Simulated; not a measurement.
AlNi (CsCl type): measured values beside static-lattice DFT from the program (plane waves, PAW), each functional on its own relaxed cell.

Basis and source of the measured values:
- a, V: static lattice; 0 K; as given in H. Levämäki, M. P. J. Punkkinen, K. Kokko et al., Physical Review B (2014), arXiv:1402.3671
- B₀: room temperature; as given in arXiv:1910.09660
- ΔH_f: room temperature; 298 K; as given in Amanda Wang, Ryan Kingsbury, Matthew McDermott et al., Scientific Reports (2021), doi:10.1038/s41598-021-94550-5

```csv
quantity,measured,LDA
a (Å),?,2.832
V (Å³/atom),?,11.36
B₀ (GPa),?,186
ΔH_f (eV/atom),?,-0.71
```

Problem. Some entries are withheld; supply them.

Solution. 
- a (Å), measured: 2.882
- V (Å³/atom), measured: 11.97
- B₀ (GPa), measured: 156
- ΔH_f (eV/atom), measured: -0.64

Errors where the measurement is reduced to the static lattice: a: LDA -1.7 %; V: LDA -5.1 %.

Where the basis is not the static lattice, differences also hold thermal and zero-point effects, which the calculations leave out.

The cell was relaxed under the symmetry of its start. Rows with no word on spin ran without spin polarisation.

Potentials: the earlier of the program's two PAW sets. The files were generated under PBE; for other functionals the program regenerates the frozen cores, and for LDA and PBEsol the local potential too.

The program is a plane-wave DFT code.

Formation energies count from the lowest solids of the elements computed at the same level, not from gases.
